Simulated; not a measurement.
# SiH2F+ (SMILES F[SiH2+]): single points off equilibrium

Aim: energy, forces and dipole at a structure displaced at random from a GFN2-xTB minimum, from CCSD(T) and from density functionals.

The runs use an electronic-structure code, Gaussian basis; single points in def2-TZVPP.

Cores are frozen in the correlated methods.

**1. The system as given**

SMILES `F[SiH2+]`, 4 atoms, charge 1, spin multiplicity 1.

Atoms are counted from 1 here; the program's logs count them from 0.

Bond lengths: F1–Si2 1.580 Å, Si2–H3 1.480 Å, Si2–H4 1.412 Å. Angles: F1–Si2–H3 111.1°, F1–Si2–H4 112.7°, H3–Si2–H4 136.2°.

Coordinates:

```xyz
4
charge 1, multiplicity 1
F     1.3018    0.5013   -0.4213
Si   -0.0966   -0.0678    0.0448
H    -1.1944    0.8595   -0.3073
H     0.0130   -1.3186    0.6912
```

**2. CCSD(T)/def2-TZVPP**

run/in.yaml

```yaml
crystal:
  periodic: [false, false, false]
  atoms:
    - {symbol: F, position_ang: [1.301800, 0.501300, -0.421300]}
    - {symbol: Si, position_ang: [-0.096600, -0.067800, 0.044800]}
    - {symbol: H, position_ang: [-1.194400, 0.859500, -0.307300]}
    - {symbol: H, position_ang: [0.013000, -1.318600, 0.691200]}
basis:
  gaussian: {orbitals: def2-TZVPP}
total_charge: 1
correlation: {method: ccsd_t}
output: {forces: true}
```

No record of the launch command was kept for these runs.

The program printed, cut to the lines that bear on the results:

```text
Functional definition: HF
  name "HF"
  cite "Fock, Z. Phys. 61, 126 (1930) doi:10.1007/BF01340294"
  parent pbe
[...]
599 factors; integrals over basis functions are off by at most 1.1e-3 eV
[...]
mean field -10593.92706269 eV, -389.3196387320 hartree, gradient 5.5e-6 eV, S^2 0.000000; 0 other end points of the search recorded, 0 dependent functions left out
6 core orbitals not correlated: weight in the atoms' cores, before any rotation towards them, 1.000 or more for the frozen orbitals, at most 0.000 for the correlated occupied ones
reference -10593.92706269 eV, -389.3196387320 hartree; 6, 6 occupied and 89, 89 virtual orbitals, 599 factors
second order -9.50240477 eV of doubles, -0.00000000 eV of singles
cycle   1  -9.59269370 eV  change   -9.0e-2 eV  update   7.8e-2
[...]
cycle  10  -9.91421588 eV  change   -2.8e-7 eV  update   5.4e-6
perturbative correction -0.27471374 eV, -0.0100955437 hartree
[...]
Total energy: -10604.11599231 eV, -389.6940749893 hartree
Atom 0 at     1.301800     0.501300    -0.421300 Å, force    -1.401342    -0.623495     0.490148 eV/Å
Atom 1 at    -0.096600    -0.067800     0.044800 Å, force     1.561192     2.035885    -1.241279 eV/Å
Atom 2 at    -1.194400     0.859500    -0.307300 Å, force     0.049493    -0.444700     0.221408 eV/Å
Atom 3 at     0.013000    -1.318600     0.691200 Å, force    -0.209343    -0.967689     0.529724 eV/Å
Dipole moment:    -0.744160    -0.302703     0.246953 e Å
```

Run time: 4 s. Hardware: 4 threads, shared host; peak memory 0.5 GiB.

**3. PBE0-D4/def2-TZVPP**

Changes to run/in.yaml since step 2:

```diff
@@ -10,3 +10,3 @@
 total_charge: 1
-correlation: {method: ccsd_t}
-output: {forces: true}
+hamiltonian: {xc: pbe0, dispersion: d4}
+output: {forces: true, orbitals: {seedname: orbitals}}
```

The log in run was not kept; the run's report gives a total energy of -10614.228592 eV.

Wall time 0.45 s (4 threads, shared host); peak memory 0.13 GiB.

**4. wB97M-V/def2-TZVPP**

Changes to run/in.yaml since step 3:

```diff
@@ -10,3 +10,3 @@
 total_charge: 1
-hamiltonian: {xc: pbe0, dispersion: d4}
-output: {forces: true, orbitals: {seedname: orbitals}}
+hamiltonian: {xc: {name: wB97M-V}}
+output: {forces: true}
```

The program printed, cut to the lines that bear on the results:

```text
Functional definition: wB97M-V
  name "wB97M-V"
  cite "Mardirossian & Head-Gordon, J. Chem. Phys. 144, 214110 (2016) doi:10.1063/1.4952647"
  cite "Becke, J. Chem. Phys. 107, 8554 (1997) doi:10.1063/1.475007"
  cite "Vydrov & Van Voorhis, J. Chem. Phys. 133, 244103 (2010) doi:10.1063/1.3521275"
  # Of w^i u^j: cxij and so on, Table III.
[...]
  gx(w, u) = 1 - cx + cx01*u + cx10*w
  gss(w, u) = css00 + css04*u^4 + css10*w + css20*w^2 + css43*w^4*u^3
  gos(w, u) = cos00 + cos10*w + (cos20 + cos21*u)*w^2 + (cos60 + cos61*u)*w^6
[...]
      + integral(e_c_pw_mod_opposite_spin*gos(b97_w_opposite, b97_u_opposite)) + vv10(b, c)
565 factors; their error is unknown
121 factors; integrals over basis functions are off by at most 1.7e-5 eV
[...]
mean field -10618.98502537 eV, -390.2405018759 hartree, gradient 2.1e-5 eV, S^2 0.000000; 0 other end points of the search recorded, 0 dependent functions left out
[...]
reference -10618.98506039 eV, -390.2405031628 hartree; 12, 12 occupied and 89, 89 virtual orbitals, 565 factors
Total energy: -10618.98506039 eV, -390.2405031628 hartree
Atom 0 at     1.301800     0.501300    -0.421300 Å, force    -1.326259    -0.591568     0.464673 eV/Å
Atom 1 at    -0.096600    -0.067800     0.044800 Å, force     1.369269     1.952726    -1.174949 eV/Å
Atom 2 at    -1.194400     0.859500    -0.307300 Å, force     0.135010    -0.471693     0.225348 eV/Å
Atom 3 at     0.013000    -1.318600     0.691200 Å, force    -0.178020    -0.889465     0.484928 eV/Å
Dipole moment:    -0.744682    -0.303512     0.247492 e Å
```

It took 1.2 s on 4 threads, shared host; peak memory 0.17 GiB.

**5. r2SCAN-D4/def2-TZVPP**

Changes to run/in.yaml since step 4:

```diff
@@ -10,3 +10,3 @@
 total_charge: 1
-hamiltonian: {xc: {name: wB97M-V}}
+hamiltonian: {xc: r2scan, dispersion: d4}
 output: {forces: true}
```

The log in run was not kept; the run's report gives a total energy of -10618.315075 eV.

Run time: 0.8 s. Hardware: 4 threads, shared host; peak memory 0.13 GiB.

**6. PBE-D4/def2-TZVPP**

Changes to run/in.yaml since step 5:

```diff
@@ -10,3 +10,3 @@
 total_charge: 1
-hamiltonian: {xc: r2scan, dispersion: d4}
+hamiltonian: {xc: pbe, dispersion: d4}
 output: {forces: true}
```

The log in run was not kept; the run's report gives a total energy of -10613.502697 eV.

Wall time 0.4 s (4 threads, shared host); peak memory 0.12 GiB.

**7. BLYP-D4/def2-TZVPP**

Changes to run/in.yaml since step 6:

```diff
@@ -10,3 +10,3 @@
 total_charge: 1
-hamiltonian: {xc: pbe, dispersion: d4}
+hamiltonian: {xc: {name: BLYP}, dispersion: d4}
 output: {forces: true}
```

The program printed, cut to the lines that bear on the results:

```text
Functional definition: BLYP
  name "BLYP"
  cite "Becke, Phys. Rev. A 38, 3098 (1988) doi:10.1103/PhysRevA.38.3098"
  cite "Lee, Yang & Parr, Phys. Rev. B 37, 785 (1988) doi:10.1103/PhysRevB.37.785"
[...]
562 factors; their error is unknown
[...]
mean field -10620.17368472 eV, -390.2841843012 hartree, gradient 7.0e-6 eV, S^2 0.000000; 0 other end points of the search recorded, 0 dependent functions left out
[...]
reference -10620.17393142 eV, -390.2841933674 hartree; 12, 12 occupied and 89, 89 virtual orbitals, 562 factors
Total energy: -10620.23490874 eV, -390.2864342425 hartree
Atom 0 at     1.301800     0.501300    -0.421300 Å, force    -0.613225    -0.303251     0.228191 eV/Å
Atom 1 at    -0.096600    -0.067800     0.044800 Å, force     0.881743     1.728739    -1.001209 eV/Å
Atom 2 at    -1.194400     0.859500    -0.307300 Å, force    -0.115029    -0.262242     0.146360 eV/Å
Atom 3 at     0.013000    -1.318600     0.691200 Å, force    -0.153489    -1.163245     0.626658 eV/Å
Dipole moment:    -0.715957    -0.291185     0.237695 e Å
```

It took 0.45 s on 4 threads, shared host; peak memory 0.12 GiB.

**8. LC-wPBE/def2-TZVPP**

Changes to run/in.yaml since step 7:

```diff
@@ -10,3 +10,3 @@
 total_charge: 1
-hamiltonian: {xc: {name: BLYP}, dispersion: d4}
+hamiltonian: {xc: {name: LC-wPBE}}
 output: {forces: true}
```

The program printed, cut to the lines that bear on the results:

```text
Functional definition: LC-wPBE
  name "LC-wPBE"
  cite "Vydrov & Scuseria, J. Chem. Phys. 125, 234109 (2006) doi:10.1063/1.2409292"
  cite "Heyd & Scuseria, J. Chem. Phys. 120, 7274 (2004) doi:10.1063/1.1668634"
  cite "Ernzerhof & Perdew, J. Chem. Phys. 109, 3313 (1998) doi:10.1063/1.476928"
  cite "Perdew, Burke & Ernzerhof, Phys. Rev. Lett. 77, 3865 (1996) doi:10.1103/PhysRevLett.77.3865"
[... 1 set-up line as earlier in the session ...]
[...]
562 factors; their error is unknown
184 factors; integrals over basis functions are off by at most 3.3e-5 eV
[...]
mean field -10616.17445117 eV, -390.1372151791 hartree, gradient 2.4e-5 eV, S^2 0.000000; 0 other end points of the search recorded, 0 dependent functions left out
[...]
reference -10616.17445118 eV, -390.1372151793 hartree; 12, 12 occupied and 89, 89 virtual orbitals, 562 factors
Total energy: -10616.17445118 eV, -390.1372151793 hartree
Atom 0 at     1.301800     0.501300    -0.421300 Å, force    -1.413674    -0.629752     0.495017 eV/Å
Atom 1 at    -0.096600    -0.067800     0.044800 Å, force     1.550822     2.057102    -1.251525 eV/Å
Atom 2 at    -1.194400     0.859500    -0.307300 Å, force     0.039304    -0.405595     0.202195 eV/Å
Atom 3 at     0.013000    -1.318600     0.691200 Å, force    -0.176452    -1.021755     0.554313 eV/Å
Dipole moment:    -0.748047    -0.303989     0.248141 e Å
```

Run time: 0.5 s. Hardware: 4 threads, shared host; peak memory 0.13 GiB.

**9. Comparison**

```csv
method,RMS force component (eV/Å),RMS error against CCSD(T) (eV/Å),angle to CCSD(T) forces (°)
CCSD(T),1.009,reference,reference
PBE0-D4,1.046,0.074,3.6
wB97M-V,0.946,0.078,2.7
r2SCAN-D4,1.004,0.055,3.1
PBE-D4,0.847,0.310,16.4
BLYP-D4,0.773,0.356,17.3
LC-wPBE,1.018,0.025,1.3
```

Energy less the free neutral atoms in their ground states at the same level (atoms from separate runs):

Differences are taken before rounding.

```csv
method,rung,energy less atoms (kJ/mol),from CCSD(T) (kJ/mol)
PBE-D4,GGA,-388.0,-16.0
BLYP-D4,GGA,-401.8,-29.8
r2SCAN-D4,meta-GGA,-386.3,-14.3
PBE0-D4,hybrid,-362.3,+9.8
LC-wPBE,range-separated hybrid,-369.4,+2.6
wB97M-V,range-separated hybrid,-405.7,-33.6
Hartree-Fock,wavefunction,-150.7,+221.4
MP2,wavefunction,-401.1,-29.0
CCSD,wavefunction,-361.1,+11.0
CCSD(T),wavefunction,-372.0,0
```

What each level took, beside its miss in the forces (shared host):

```csv
method,time,RMS force error (eV/Å)
CCSD(T),4 s,0
PBE0-D4,0.45 s,0.074
wB97M-V,1.2 s,0.078
r2SCAN-D4,0.8 s,0.055
PBE-D4,0.4 s,0.310
BLYP-D4,0.45 s,0.356
LC-wPBE,0.5 s,0.025
```

**10. Results**

```
                                  quantity                                                                                           value
energy less free atoms, CCSD(T)/def2-TZVPP                                                                                   -372.0 kJ/mol
                       RMS force component                                                            0.773 to 1.046 eV/Å over the methods
                           RMS force error  PBE0-D4 0.074, wB97M-V 0.078, r2SCAN-D4 0.055, PBE-D4 0.310, BLYP-D4 0.356, LC-wPBE 0.025 eV/Å
                    HOMO and LUMO, PBE0-D4                                                                             -17.96 and -9.90 eV
                             T1 diagnostic                                                                                           0.015
```

In words: Against CCSD(T) the functionals' energies less atoms differ by -33.6 to +9.8 kJ/mol, PBE-D4 by -16.0 kJ/mol. The reference is not at the basis limit: in triple zeta CCSD(T) underbinds, which counts against methods that bind more; the gaps are no ranking. On forces the order runs from LC-wPBE to BLYP-D4. Frozen-core CCSD(T) forces in triple zeta carry basis errors of their own, and this is one geometry, so small gaps rank nothing.
